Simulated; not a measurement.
# HO+ (singlet): PBE, revPBE, r2SCAN, PBE0, B3LYP over a scan of the distance O1–H2, cc-pVTZ, part 2 of 3

Gaussian basis; cc-pVTZ, all electrons in the functionals. Earlier steps stand in the parts before.

## (15) r2SCAN, 1.037 Å

in.yaml reads:

```yaml
crystal:
  periodic: [false, false, false]
  atoms:
    - {symbol: O, position_ang: [0.000000, 0.000000, 0.000000]}
    - {symbol: H, position_ang: [0.000000, 0.000000, 1.036612]}
basis:
  gaussian: {orbitals: cc-pVTZ}
total_charge: 1
magnetization: {spin_polarized: true, initial_magnetization: 0}
hamiltonian: {xc: {name: r2SCAN}}
output: {forces: true}
```

The run is started by

```bash
dft run in.yaml --threads 1 --pin off --events-out ev --progress --plain --max-ram 2393MiB
```

Log (excerpt; [...] marks lines left out):

```text
Functional definition: r2SCAN
  name "r2SCAN"
  cite "Furness, Kaplan, Ning, Perdew & Sun, J. Phys. Chem. Lett. 11, 8208 (2020) doi:10.1021/acs.jpclett.0c02405"
  cite "Furness, Kaplan, Ning, Perdew & Sun, J. Phys. Chem. Lett. 11, 9248 (2020) doi:10.1021/acs.jpclett.0c03077"
  parent r2scan
[...]
227 factors; their error is unknown
[...]
mean field -2046.90061429 eV, -75.2222101361 hartree, gradient 4.8e-5 eV, S^2 1.005072; 7 other end points of the search recorded, 0 dependent functions left out
[...]
reference -2046.90061719 eV, -75.2222102428 hartree; 4, 4 occupied and 40, 40 virtual orbitals, 227 factors
Total energy: -2046.90061719 eV, -75.2222102428 hartree
Atom 0 at     0.000000     0.000000     0.000000 Å, force     0.000000    -0.000000     0.059296 eV/Å
Atom 1 at     0.000000     0.000000     1.036612 Å, force    -0.000000     0.000000    -0.059296 eV/Å
Dipole moment:     0.000000    -0.000000     0.421083 e Å
```

Run time: 5.5 s. Hardware: 1 thread of Intel Xeon at 2.50GHz, shared host.

From the report: ⟨S²⟩ of the determinant 1.005 (pure singlet: 0.00). The determinant is far from a pure spin state, so its energy mixes those of several spin states (harmless only where they are near-degenerate, as at dissociation).

## (16) r2SCAN, 1.133 Å

in.yaml reads:

```yaml
crystal:
  periodic: [false, false, false]
  atoms:
    - {symbol: O, position_ang: [0.000000, 0.000000, 0.000000]}
    - {symbol: H, position_ang: [0.000000, 0.000000, 1.133000]}
basis:
  gaussian: {orbitals: cc-pVTZ}
total_charge: 1
magnetization: {spin_polarized: true, initial_magnetization: 0}
hamiltonian: {xc: {name: r2SCAN}}
```

Same command.

Log (excerpt; [...] marks lines left out):

```text
Functional definition: r2SCAN
  name "r2SCAN"
  cite "Furness, Kaplan, Ning, Perdew & Sun, J. Phys. Chem. Lett. 11, 8208 (2020) doi:10.1021/acs.jpclett.0c02405"
  cite "Furness, Kaplan, Ning, Perdew & Sun, J. Phys. Chem. Lett. 11, 9248 (2020) doi:10.1021/acs.jpclett.0c03077"
  parent r2scan
[...]
227 factors; their error is unknown
[...]
mean field -2046.77225666 eV, -75.2174930801 hartree, gradient 2.3e-5 eV, S^2 1.005111; 6 other end points of the search recorded, 0 dependent functions left out
reference -2046.77225990 eV, -75.2174931993 hartree; 4, 4 occupied and 40, 40 virtual orbitals, 227 factors
Total energy: -2046.77225990 eV, -75.2174931993 hartree
```

Run time: 5.5 s. Hardware: 1 thread of Intel Xeon at 2.50GHz, shared host.

From the report: ⟨S²⟩ of the determinant 1.005 (pure singlet: 0.00). The determinant is far from a pure spin state, so its energy mixes those of several spin states (harmless only where they are near-degenerate, as at dissociation).

From 1.037 Å: +0.128 eV.

## (17) r2SCAN, 1.427 Å

in.yaml reads:

```yaml
crystal:
  periodic: [false, false, false]
  atoms:
    - {symbol: O, position_ang: [0.000000, 0.000000, 0.000000]}
    - {symbol: H, position_ang: [0.000000, 0.000000, 1.427000]}
basis:
  gaussian: {orbitals: cc-pVTZ}
total_charge: 1
magnetization: {spin_polarized: true, initial_magnetization: 0}
hamiltonian: {xc: {name: r2SCAN}}
output: {forces: true}
```

Launched as before.

Log (excerpt; [...] marks lines left out):

```text
Functional definition: r2SCAN
  name "r2SCAN"
  cite "Furness, Kaplan, Ning, Perdew & Sun, J. Phys. Chem. Lett. 11, 8208 (2020) doi:10.1021/acs.jpclett.0c02405"
  cite "Furness, Kaplan, Ning, Perdew & Sun, J. Phys. Chem. Lett. 11, 9248 (2020) doi:10.1021/acs.jpclett.0c03077"
  parent r2scan
[...]
227 factors; their error is unknown
[...]
mean field -2045.73572370 eV, -75.1794011965 hartree, gradient 3.3e-5 eV, S^2 1.005184; 6 other end points of the search recorded, 0 dependent functions left out
[...]
reference -2045.73572812 eV, -75.1794013589 hartree; 4, 4 occupied and 40, 40 virtual orbitals, 227 factors
Total energy: -2045.73572812 eV, -75.1794013589 hartree
Atom 0 at     0.000000     0.000000     0.000000 Å, force    -0.000000    -0.000000     3.902508 eV/Å
Atom 1 at     0.000000     0.000000     1.427000 Å, force     0.000000     0.000000    -3.902508 eV/Å
Dipole moment:    -0.000000     0.000000     0.637988 e Å
```

Run time: 7 s. Hardware: 1 thread of Intel Xeon at 2.50GHz, shared host.

From the report: ⟨S²⟩ of the determinant 1.005 (pure singlet: 0.00). The determinant is far from a pure spin state, so its energy mixes those of several spin states (harmless only where they are near-degenerate, as at dissociation).

From 1.037 Å: +1.165 eV.

## (18) r2SCAN, 1.926 Å

Edit in.yaml of step 17 so:

```diff
@@ -4,3 +4,3 @@
     - {symbol: O, position_ang: [0.000000, 0.000000, 0.000000]}
-    - {symbol: H, position_ang: [0.000000, 0.000000, 1.427000]}
+    - {symbol: H, position_ang: [0.000000, 0.000000, 1.926000]}
 basis:
```

The command is unchanged.

Log (excerpt; [...] marks lines left out):

```text
Functional definition: r2SCAN
  name "r2SCAN"
  cite "Furness, Kaplan, Ning, Perdew & Sun, J. Phys. Chem. Lett. 11, 8208 (2020) doi:10.1021/acs.jpclett.0c02405"
  cite "Furness, Kaplan, Ning, Perdew & Sun, J. Phys. Chem. Lett. 11, 9248 (2020) doi:10.1021/acs.jpclett.0c03077"
  parent r2scan
[...]
227 factors; their error is unknown
[...]
mean field -2044.10599052 eV, -75.1195096067 hartree, gradient 8.2e-6 eV, S^2 1.095241; 12 other end points of the search recorded, 0 dependent functions left out
[...]
reference -2044.10599659 eV, -75.1195098299 hartree; 4, 4 occupied and 40, 40 virtual orbitals, 227 factors
Total energy: -2044.10599659 eV, -75.1195098299 hartree
Atom 0 at     0.000000     0.000000     0.000000 Å, force     0.000000     0.000000     2.281665 eV/Å
Atom 1 at     0.000000     0.000000     1.926000 Å, force     0.000000    -0.000000    -2.281665 eV/Å
Dipole moment:    -0.000000    -0.000000     0.949233 e Å
```

It took 8.5 s on 1 thread of Intel Xeon at 2.50GHz, shared host.

From the report: ⟨S²⟩ of the determinant 1.095 (pure singlet: 0.00). The determinant is far from a pure spin state, so its energy mixes those of several spin states (harmless only where they are near-degenerate, as at dissociation).

From 1.037 Å: +2.795 eV.

## (19) r2SCAN, 2.867 Å

Edit in.yaml of step 18 so:

```diff
@@ -4,3 +4,3 @@
     - {symbol: O, position_ang: [0.000000, 0.000000, 0.000000]}
-    - {symbol: H, position_ang: [0.000000, 0.000000, 1.926000]}
+    - {symbol: H, position_ang: [0.000000, 0.000000, 2.867000]}
 basis:
```

Launched as before.

Log (excerpt; [...] marks lines left out):

```text
Functional definition: r2SCAN
  name "r2SCAN"
  cite "Furness, Kaplan, Ning, Perdew & Sun, J. Phys. Chem. Lett. 11, 8208 (2020) doi:10.1021/acs.jpclett.0c02405"
  cite "Furness, Kaplan, Ning, Perdew & Sun, J. Phys. Chem. Lett. 11, 9248 (2020) doi:10.1021/acs.jpclett.0c03077"
  parent r2scan
[...]
227 factors; their error is unknown
[...]
mean field -2043.13994947 eV, -75.0840082530 hartree, gradient 6.0e-7 eV, S^2 1.386696; 13 other end points of the search recorded, 0 dependent functions left out
[...]
reference -2043.13995723 eV, -75.0840085381 hartree; 4, 4 occupied and 40, 40 virtual orbitals, 227 factors
Total energy: -2043.13995723 eV, -75.0840085381 hartree
Atom 0 at     0.000000     0.000000     0.000000 Å, force    -0.000000     0.000000     0.267028 eV/Å
Atom 1 at     0.000000     0.000000     2.867000 Å, force     0.000000    -0.000000    -0.267028 eV/Å
Dipole moment:    -0.000000     0.000000     1.298476 e Å
```

Wall time 13 s (1 thread of Intel Xeon at 2.50GHz, shared host).

From the report: ⟨S²⟩ of the determinant 1.387 (pure singlet: 0.00). The determinant is far from a pure spin state, so its energy mixes those of several spin states (harmless only where they are near-degenerate, as at dissociation).

From 1.037 Å: +3.761 eV.

## (20) PBE0, 0.916 Å

in.yaml reads:

```yaml
crystal:
  periodic: [false, false, false]
  atoms:
    - {symbol: O, position_ang: [0.000000, 0.000000, 0.000000]}
    - {symbol: H, position_ang: [0.000000, 0.000000, 0.916000]}
basis:
  gaussian: {orbitals: cc-pVTZ}
total_charge: 1
magnetization: {spin_polarized: true, initial_magnetization: 0}
hamiltonian: {xc: {name: PBE0}}
output: {orbitals: {seedname: orbitals}}
```

Same command.

Log (excerpt; [...] marks lines left out):

```text
Functional definition: PBE0
  name "PBE0"
  cite "Adamo & Barone, J. Chem. Phys. 110, 6158 (1999) doi:10.1063/1.478522"
  cite "Perdew, Burke & Ernzerhof, Phys. Rev. Lett. 77, 3865 (1996) doi:10.1103/PhysRevLett.77.3865"
  parent pbe
[...]
227 factors; their error is unknown
[...]
mean field -2045.34785334 eV, -75.1651472238 hartree, gradient 1.4e-5 eV, S^2 1.003443; 4 other end points of the search recorded, 0 dependent functions left out
reference -2045.34786005 eV, -75.1651474701 hartree; 4, 4 occupied and 40, 40 virtual orbitals, 227 factors
Total energy: -2045.34786005 eV, -75.1651474701 hartree
```

Wall time 1.2 s (1 thread of Intel Xeon at 2.50GHz, shared host).

From the report: ⟨S²⟩ of the determinant 1.003 (pure singlet: 0.00). The determinant is far from a pure spin state, so its energy mixes those of several spin states (harmless only where they are near-degenerate, as at dissociation).

## (21) PBE0, 1.037 Å

in.yaml reads:

```yaml
crystal:
  periodic: [false, false, false]
  atoms:
    - {symbol: O, position_ang: [0.000000, 0.000000, 0.000000]}
    - {symbol: H, position_ang: [0.000000, 0.000000, 1.036612]}
basis:
  gaussian: {orbitals: cc-pVTZ}
total_charge: 1
magnetization: {spin_polarized: true, initial_magnetization: 0}
hamiltonian: {xc: {name: PBE0}}
output: {forces: true, orbitals: {seedname: orbitals}}
```

The command is unchanged.

Log (excerpt; [...] marks lines left out):

```text
Functional definition: PBE0
  name "PBE0"
  cite "Adamo & Barone, J. Chem. Phys. 110, 6158 (1999) doi:10.1063/1.478522"
  cite "Perdew, Burke & Ernzerhof, Phys. Rev. Lett. 77, 3865 (1996) doi:10.1103/PhysRevLett.77.3865"
  parent pbe
[...]
227 factors; their error is unknown
[...]
mean field -2045.65472283 eV, -75.1764244696 hartree, gradient 1.4e-5 eV, S^2 1.003479; 4 other end points of the search recorded, 0 dependent functions left out
[...]
reference -2045.65473073 eV, -75.1764247596 hartree; 4, 4 occupied and 40, 40 virtual orbitals, 227 factors
Total energy: -2045.65473073 eV, -75.1764247596 hartree
Atom 0 at     0.000000     0.000000     0.000000 Å, force     0.000000    -0.000000     0.110082 eV/Å
Atom 1 at     0.000000     0.000000     1.036612 Å, force    -0.000000     0.000000    -0.110082 eV/Å
Dipole moment:     0.000000    -0.000000     0.423289 e Å
```

It took 1.7 s on 1 thread of Intel Xeon at 2.50GHz, shared host.

From the report: ⟨S²⟩ of the determinant 1.003 (pure singlet: 0.00). The determinant is far from a pure spin state, so its energy mixes those of several spin states (harmless only where they are near-degenerate, as at dissociation).

Orbitals, density, ELF and potential are computed afterwards from the orbital file.

Frontier orbitals at PBE0/cc-pVTZ (alpha spin), with the share of their density that lies nearest to each atom:

| orbital | energy (eV) | lies on |
| --- | --- | --- |
| HOMO-1 | -26.28 | O1 74 %; H2 26 % |
| HOMO | -25.60 | O1 95 % |
| LUMO | -17.66 | O1 93 %; H2 7 % |

ELF in a plane through or near 2 of the atoms.

Ten even steps from '0' (0.00) to '9' (1.00):
```
0000000000000000000000000000
0000000000000000000000000000
0000000000000000000000000000
0000000000000000000000000000
0000000000000000000000000000
0000000112211000000000000000
0000001345543322332000000000
0000013678776666776210000000
0000024789766789999530000000
0000035899513799999740000000
0000035899513799999740000000
0000024789867889999530000000
0000013678776666776210000000
0000001345543322332000000000
0000000112211000000000000000
0000000000000000000000000000
0000000000000000000000000000
0000000000000000000000000000
0000000000000000000000000000
0000000000000000000000000000
```
The map spans 6.2 Å across and 5.2 Å up, centred on the molecule. Atoms in the plane (x, y in Å): O1 (-0.5, 0.0), H2 (0.5, 0.0).

log10 of the density (e/Å³) in the same plane.

Values, 10 rows by 14 columns:
```
-4.0 -4.0 -4.0 -4.0 -4.0 -4.0 -4.0 -4.0 -4.0 -4.0 -4.0 -4.0 -4.0 -4.0
-4.0 -4.0 -4.0 -4.0 -3.5 -3.2 -3.2 -3.4 -3.7 -4.0 -4.0 -4.0 -4.0 -4.0
-4.0 -4.0 -3.8 -3.1 -2.5 -2.1 -2.2 -2.4 -2.7 -3.2 -3.9 -4.0 -4.0 -4.0
-4.0 -4.0 -2.9 -2.1 -1.4 -0.8 -0.8 -1.1 -1.5 -2.0 -2.8 -3.8 -4.0 -4.0
-4.0 -3.5 -2.4 -1.4 -0.5  0.5  0.5  0.0 -0.4 -1.1 -2.1 -3.3 -4.0 -4.0
-4.0 -3.4 -2.3 -1.3 -0.2  1.1  0.9  0.3  0.0 -0.9 -2.0 -3.2 -4.0 -4.0
-4.0 -3.7 -2.6 -1.7 -0.9  0.0 -0.1 -0.4 -0.9 -1.5 -2.4 -3.5 -4.0 -4.0
-4.0 -4.0 -3.3 -2.5 -1.9 -1.5 -1.5 -1.7 -2.1 -2.6 -3.3 -4.0 -4.0 -4.0
-4.0 -4.0 -4.0 -3.3 -2.8 -2.5 -2.5 -2.7 -3.0 -3.5 -4.0 -4.0 -4.0 -4.0
-4.0 -4.0 -4.0 -4.0 -4.0 -3.9 -3.9 -4.0 -4.0 -4.0 -4.0 -4.0 -4.0 -4.0
```
The map spans 6.2 Å across and 5.2 Å up, centred on the molecule. Atoms in the plane (x, y in Å): O1 (-0.5, 0.0), H2 (0.5, 0.0).

On the surface of density 0.002 e/bohr³ the electrostatic potential runs from 7.07 V near O1 to 12.19 V near H2.

The spin density lies nearest to O1 95 % (both signs).

## (22) PBE0, 1.133 Å

in.yaml reads:

```yaml
crystal:
  periodic: [false, false, false]
  atoms:
    - {symbol: O, position_ang: [0.000000, 0.000000, 0.000000]}
    - {symbol: H, position_ang: [0.000000, 0.000000, 1.133000]}
basis:
  gaussian: {orbitals: cc-pVTZ}
total_charge: 1
magnetization: {spin_polarized: true, initial_magnetization: 0}
hamiltonian: {xc: {name: PBE0}}
output: {orbitals: {seedname: orbitals}}
```

Launched as before.

Log (excerpt; [...] marks lines left out):

```text
Functional definition: PBE0
  name "PBE0"
  cite "Adamo & Barone, J. Chem. Phys. 110, 6158 (1999) doi:10.1063/1.478522"
  cite "Perdew, Burke & Ernzerhof, Phys. Rev. Lett. 77, 3865 (1996) doi:10.1103/PhysRevLett.77.3865"
  parent pbe
[...]
227 factors; their error is unknown
[...]
mean field -2045.51992543 eV, -75.1714707565 hartree, gradient 1.4e-5 eV, S^2 1.003502; 4 other end points of the search recorded, 0 dependent functions left out
reference -2045.51993417 eV, -75.1714710775 hartree; 4, 4 occupied and 40, 40 virtual orbitals, 227 factors
Total energy: -2045.51993417 eV, -75.1714710775 hartree
```

Wall time 1.8 s (1 thread of Intel Xeon at 2.50GHz, shared host).

From the report: ⟨S²⟩ of the determinant 1.004 (pure singlet: 0.00). The determinant is far from a pure spin state, so its energy mixes those of several spin states (harmless only where they are near-degenerate, as at dissociation).

From 1.037 Å: +0.135 eV.

## (23) PBE0, 1.427 Å

in.yaml reads:

```yaml
crystal:
  periodic: [false, false, false]
  atoms:
    - {symbol: O, position_ang: [0.000000, 0.000000, 0.000000]}
    - {symbol: H, position_ang: [0.000000, 0.000000, 1.427000]}
basis:
  gaussian: {orbitals: cc-pVTZ}
total_charge: 1
magnetization: {spin_polarized: true, initial_magnetization: 0}
hamiltonian: {xc: {name: PBE0}}
output: {forces: true, orbitals: {seedname: orbitals}}
```

The command is unchanged.

Log (excerpt; [...] marks lines left out):

```text
Functional definition: PBE0
  name "PBE0"
  cite "Adamo & Barone, J. Chem. Phys. 110, 6158 (1999) doi:10.1063/1.478522"
  cite "Perdew, Burke & Ernzerhof, Phys. Rev. Lett. 77, 3865 (1996) doi:10.1103/PhysRevLett.77.3865"
  parent pbe
[...]
227 factors; their error is unknown
[...]
mean field -2044.45447614 eV, -75.1323162170 hartree, gradient 1.9e-5 eV, S^2 1.003547; 4 other end points of the search recorded, 0 dependent functions left out
[...]
reference -2044.45448752 eV, -75.1323166353 hartree; 4, 4 occupied and 40, 40 virtual orbitals, 227 factors
Total energy: -2044.45448752 eV, -75.1323166353 hartree
Atom 0 at     0.000000     0.000000     0.000000 Å, force    -0.000000    -0.000000     4.007061 eV/Å
Atom 1 at     0.000000     0.000000     1.427000 Å, force     0.000000     0.000000    -4.007061 eV/Å
Dipole moment:    -0.000000     0.000000     0.650167 e Å
```

It took 1.9 s on 1 thread of Intel Xeon at 2.50GHz, shared host.

From the report: ⟨S²⟩ of the determinant 1.004 (pure singlet: 0.00). The determinant is far from a pure spin state, so its energy mixes those of several spin states (harmless only where they are near-degenerate, as at dissociation).

From 1.037 Å: +1.200 eV.

(Part 2 of 3 ends here.)
